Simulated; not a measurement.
**CH+ (singlet): correlated methods under varied settings at distance C1–H2 = 1.019 Å**

What do other methods and options give for CH+ (singlet) at this geometry, and how long do they take?

The runs use an electronic-structure code, Gaussian basis; the settings change from run to run.

18 further runs of the same task are left out: 12 that didn't finish, 6 set aside as unsound or not needed.

### 1 The geometry

The geometry derives from a PBE0/def2-TZVP stationary point (not a proven minimum). One bond is set to the value named and the two fragments are kept rigid.

2 atoms, charge 1, spin multiplicity 1.

Atoms are counted from 1 here; the program's logs count them from 0.

Bond lengths: C1–H2 1.019 Å.

### 2 HF/cc-pVTZ

The input, in.yaml:

```yaml
crystal:
  periodic: [false, false, false]
  atoms:
    - {symbol: C, position_ang: [0.000000, 0.000000, 0.000000]}
    - {symbol: H, position_ang: [0.000000, 0.000000, 1.019000]}
basis:
  gaussian: {orbitals: cc-pVTZ}
total_charge: 1
magnetization: {spin_polarized: false}
hamiltonian: {xc: hf}
output: {forces: true, orbitals: {seedname: orbitals}}
```

Command:

```
$ dft run in.yaml --threads 1 --pin off --events-out ev --progress --plain --max-ram 2393MiB
```

Output:

```text
Functional definition: HF
  name "HF"
  cite "Fock, Z. Phys. 61, 126 (1930) doi:10.1007/BF01340294"
  parent pbe
  exchange = exact_x
  correlation = 0
277 factors; their error is unknown
mean field evaluation 1: about -1031.1502 eV, gradient 7.5e0 eV
mean field evaluation 2: about -1031.3310 eV, gradient 1.8e0 eV
mean field evaluation 4: about -1031.3463 eV, gradient 2.7e-1 eV
mean field evaluation 8: about -1031.3488 eV, gradient 2.8e-5 eV
mean field -1031.34884004 eV, -37.9013707983 hartree, gradient 1.4e-5 eV, S^2 0.000000; 0 other end points of the search recorded, 0 dependent functions left out
the calculation of the forces begins
reference -1031.34884004 eV, -37.9013707983 hartree; 3, 3 occupied and 41, 41 virtual orbitals, 277 factors
Total energy: -1031.34884004 eV, -37.9013707983 hartree
Atom 0 at     0.000000     0.000000     0.000000 Å, force     0.000000    -0.000000    -3.931009 eV/Å
Atom 1 at     0.000000     0.000000     1.019000 Å, force    -0.000000     0.000000     3.931009 eV/Å
Dipole moment:     0.000000     0.000000     0.328262 e Å
```

It took 0.06 s on 1 thread of AMD EPYC 9R45, shared host.

### 3 MRCISD+Q(relaxed)(2,6)/def2-SVP

The input, in.yaml:

```yaml
crystal:
  periodic: [false, false, false]
  atoms:
    - {symbol: C, position_ang: [0.000000, 0.000000, 0.000000]}
    - {symbol: H, position_ang: [0.000000, 0.000000, 1.019000]}
basis:
  gaussian: {orbitals: def2-SVP}
total_charge: 1
correlation: {method: fic_mrcisd_q_relaxed, electrons: outside_noble_gas, active_space: {window: {electrons: 2, orbitals: 6}, states: [{multiplicity: 1, weights: [0.5, 0.5, 1, 0.5]}, {multiplicity: 3, weights: [1]}], root: 1}}
```

Same command.

Output, cut to the lines that bear on the results:

```text
Functional definition: HF
  name "HF"
  cite "Fock, Z. Phys. 61, 126 (1930) doi:10.1007/BF01340294"
  parent pbe
[...]
310 factors; integrals over basis functions are off by at most 1.6e-7 eV
[...]
mean field -1029.98036226 eV, -37.8510801672 hartree, gradient 1.6e-6 eV, S^2 0.000000; 0 other end points of the search recorded, 0 dependent functions left out; unrestricted orbitals would lower it
reference -1029.98036226 eV, -37.8510801672 hartree; 3, 3 occupied and 16, 16 virtual orbitals, 310 factors
state -1030.72235108 eV, -37.8783477533 hartree
state -1027.19981266 eV, -37.7488968542 hartree
state -1027.07185839 eV, -37.7441946215 hartree
state -1023.60480578 eV, -37.6167827880 hartree
contracted CI cycle   1: correlation 0.00000000 eV, 0.0000000000 hartree, residual 1.13e1 eV
contracted CI cycle   2: correlation -1.75586412 eV, -0.0645268161 hartree, residual 2.87e0 eV
[...]
state -1029.90288117 eV, -37.8482327896 hartree
contracted CI cycle   1: correlation 0.00000000 eV, 0.0000000000 hartree, residual 1.08e1 eV
contracted CI cycle   2: correlation -1.59488009 eV, -0.0586107622 hartree, residual 2.69e0 eV
contracted CI cycle   3: correlation -1.70573625 eV, -0.0626846511 hartree, residual 9.02e-1 eV
contracted CI cycle   4: correlation -1.71800669 eV, -0.0631355813 hartree, residual 2.73e-1 eV
contracted CI cycle   5: correlation -1.71898372 eV, -0.0631714867 hartree, residual 7.02e-2 eV
contracted CI cycle   6: correlation -1.71905591 eV, -0.0631741394 hartree, residual 1.75e-2 eV
contracted CI cycle   7: correlation -1.71906110 eV, -0.0631743301 hartree, residual 6.33e-3 eV
contracted CI cycle   8: correlation -1.71906187 eV, -0.0631743583 hartree, residual 2.56e-3 eV
contracted CI cycle   9: correlation -1.71906198 eV, -0.0631743626 hartree, residual 8.28e-4 eV
state -1029.90288117 eV, -37.8482327896 hartree; corrected -1031.68007309 eV, -37.9135433884 hartree
Total energy: -1029.35175613 eV, -37.8279793181 hartree
```

Run time: 0.96 s. Hardware: 1 thread of AMD EPYC 9R45, shared host.

From the report: 18 determinants; active occupations (of the averaged states) 0.98, 0.59, 0.42, 0.00, 0.00, 0.00.

### 4 FCI/aug-cc-pVDZ

The input, in.yaml:

```yaml
crystal:
  periodic: [false, false, false]
  atoms:
    - {symbol: C, position_ang: [0.000000, 0.000000, 0.000000]}
    - {symbol: H, position_ang: [0.000000, 0.000000, 1.019000]}
basis:
  gaussian: {orbitals: aug-cc-pVDZ}
total_charge: 1
hamiltonian: {pseudopotentials: {relativity: none}}
correlation: {method: fci, electrons: outside_noble_gas}
```

The command is unchanged.

Output:

```text
Functional definition: HF
  name "HF"
  cite "Fock, Z. Phys. 61, 126 (1930) doi:10.1007/BF01340294"
  parent pbe
  exchange = exact_x
  correlation = 0
494 factors; integrals over basis functions are off by at most 2.4e-7 eV
mean field evaluation 1: about -1030.9392 eV, gradient 6.8e0 eV
mean field evaluation 2: about -1030.9393 eV, gradient 6.8e0 eV
mean field evaluation 4: about -1031.1289 eV, gradient 2.3e-1 eV
mean field evaluation 8: about -1031.1294 eV, gradient 1.0e-5 eV
mean field -1031.12937454 eV, -37.8933055899 hartree, gradient 2.0e-6 eV, S^2 0.000000; 0 other end points of the search recorded, 0 dependent functions left out; unrestricted orbitals would lower it
1 core orbitals not correlated: weight in the atoms' cores, before any rotation towards them, 1.000 or more for the frozen orbitals, at most 0.000 for the correlated occupied ones
reference -1031.12937454 eV, -37.8933055899 hartree; 2, 2 occupied and 29, 29 virtual orbitals, 494 factors
state -1033.85612019 eV, -37.9935116443 hartree
Total energy: -1033.85612019 eV, -37.9935116443 hartree
```

It took 0.33 s on 1 thread of AMD EPYC 9R45, shared host.

From the report: 56,467 determinants, symmetry A1.

### 5 MRCISD+Q(relaxed)(2,8)/def2-mTZVP

The input, in.yaml:

```yaml
crystal:
  periodic: [false, false, false]
  atoms:
    - {symbol: C, position_ang: [0.000000, 0.000000, 0.000000]}
    - {symbol: H, position_ang: [0.000000, 0.000000, 1.019000]}
basis:
  gaussian: {orbitals: def2-mTZVP, point_charges: [{charge: -1.00, position_ang: [3.849, 0.661, 0.634]}]}
total_charge: 1
hamiltonian: {pseudopotentials: {relativity: none}}
correlation: {method: fic_mrcisd_q_relaxed, electrons: outside_noble_gas, active_space: {window: {electrons: 2, orbitals: 8}, states: [{multiplicity: 1, weights: [1, 1, 0.5, 0.5]}]}}
```

Same command.

Output, cut to the lines that bear on the results:

```text
Functional definition: HF
  name "HF"
  cite "Fock, Z. Phys. 61, 126 (1930) doi:10.1007/BF01340294"
  parent pbe
[...]
343 factors; integrals over basis functions are off by at most 1.3e-7 eV
[...]
mean field -1035.01580472 eV, -38.0361292644 hartree, gradient 2.5e-6 eV, S^2 0.000000; 0 other end points of the search recorded, 0 dependent functions left out; unrestricted orbitals would lower it
reference -1035.01580472 eV, -38.0361292644 hartree; 3, 3 occupied and 19, 19 virtual orbitals, 343 factors
state -1035.94796349 eV, -38.0703854677 hartree
state -1032.21184946 eV, -37.9330858093 hartree
state -1031.96651060 eV, -37.9240697724 hartree
state -1028.41081382 eV, -37.7934003262 hartree
contracted CI cycle   1: correlation -0.00000000 eV, -0.0000000000 hartree, residual 1.09e1 eV
contracted CI cycle   2: correlation -1.47906390 eV, -0.0543545958 hartree, residual 2.99e0 eV
[...]
contracted CI cycle   4: correlation -1.91287891 eV, -0.0702970034 hartree, residual 6.23e-1 eV
contracted CI cycle   5: correlation -1.91915135 eV, -0.0705275112 hartree, residual 2.55e-1 eV
contracted CI cycle   6: correlation -1.91928452 eV, -0.0705324053 hartree, residual 1.63e-1 eV
contracted CI cycle   7: correlation -1.91927276 eV, -0.0705319730 hartree, residual 1.89e-1 eV
contracted CI cycle   8: correlation -1.91965443 eV, -0.0705459990 hartree, residual 5.26e-2 eV
contracted CI cycle   9: correlation -1.91969234 eV, -0.0705473924 hartree, residual 1.73e-2 eV
contracted CI cycle  10: correlation -1.91969662 eV, -0.0705475495 hartree, residual 5.62e-3 eV
contracted CI cycle  11: correlation -1.91969705 eV, -0.0705475654 hartree, residual 1.80e-3 eV
contracted CI cycle  12: correlation -1.91969710 eV, -0.0705475671 hartree, residual 6.53e-4 eV
state -1028.41081382 eV, -37.7934003262 hartree; corrected -1030.41210352 eV, -37.8669463659 hartree
Total energy: -1034.77877699 eV, -38.0274186561 hartree
```

Wall time 2.4 s (1 thread of AMD EPYC 9R45, shared host); peak memory 0.28 GiB.

From the report: 64 determinants; active occupations (of the averaged states) 1.13, 0.51, 0.34, 0.00, 0.00, 0.00, 0.00, 0.00.

### 6 BCCD on RHF/cc-pVQZ

The input, in.yaml:

```yaml
crystal:
  periodic: [false, false, false]
  atoms:
    - {symbol: C, position_ang: [0.000000, 0.000000, 0.000000]}
    - {symbol: H, position_ang: [0.000000, 0.000000, 1.019000]}
basis:
  gaussian: {orbitals: cc-pVQZ}
total_charge: 1
magnetization: {spin_polarized: false}
correlation: {method: bccd, electrons: outside_noble_gas}
output: {forces: true}
```

The command is unchanged.

Output, cut to the lines that bear on the results:

```text
Functional definition: HF
  name "HF"
  cite "Fock, Z. Phys. 61, 126 (1930) doi:10.1007/BF01340294"
  parent pbe
[...]
493 factors; integrals over basis functions are off by at most 1.4e-3 eV
[...]
mean field -1031.40512099 eV, -37.9034390848 hartree, gradient 3.8e-6 eV, S^2 0.000000; 0 other end points of the search recorded, 0 dependent functions left out; unrestricted orbitals would lower it
[...]
1 core orbitals not correlated: weight in the atoms' cores, before any rotation towards them, 1.000 or more for the frozen orbitals, at most 0.000 for the correlated occupied ones
reference -1031.40512099 eV, -37.9034390848 hartree; 2, 2 occupied and 82, 82 virtual orbitals, 493 factors
second order -2.43796472 eV of doubles, -0.00000000 eV of singles
cycle   1  -2.85634371 eV  change   -4.2e-1 eV  update   5.6e-2
[...]
cycle  10  -3.17108412 eV  change   -2.4e-6 eV  update   7.2e-7
[...]
Total energy: -1034.57620511 eV, -38.0199742768 hartree
Atom 0 at     0.000000     0.000000     0.000000 Å, force     0.000000     0.000000    -4.263241 eV/Å
Atom 1 at     0.000000     0.000000     1.019000 Å, force    -0.000000    -0.000000     4.263241 eV/Å
Dipole moment:     0.000000     0.000000     0.280770 e Å
```

Wall time 1.8 s (1 thread of AMD EPYC 9R45, shared host); peak memory 0.35 GiB.

From the report: correlation -3.1711 eV; largest double amplitude 0.11.

### 7 All runs side by side

Where basis and cores are those of an earlier FCI/cc-pVQZ run (-1034.6517 eV), and the state is the same kind, the miss against it is given.

```csv
level,correlated,functions,energy (eV),from FCI (meV),time
HF/cc-pVTZ,,44,-1031.3488,,0.06 s
"MRCISD+Q(relaxed)(2,6)/def2-SVP (excited root 1 of an average)",outside noble gas,19,-1029.3518,,0.96 s
FCI/aug-cc-pVDZ,outside noble gas,32,-1033.8561,,0.33 s
"MRCISD+Q(relaxed)(2,8)/def2-mTZVP (mean of several states, beside a point charge)",outside noble gas,22,-1034.7788,,2.4 s
BCCD on RHF/cc-pVQZ,outside noble gas,85,-1034.5762,75.5,1.8 s
```

### 8 Outcome

| quantity | value |
| --- | --- |
| runs | 5 |
| quickest | HF/cc-pVTZ, 0.06 s |
| slowest | MRCISD+Q(relaxed)(2,8)/def2-mTZVP (mean of several states, beside a point charge), 2.4 s |

Total energies in different bases, with other cores or another treatment of relativity can't be set against each other. MRCISD+Q(relaxed)(2,8)/def2-mTZVP (mean of several states, beside a point charge) took 40 times as long as HF/cc-pVTZ; the jobs differ in more than the method.
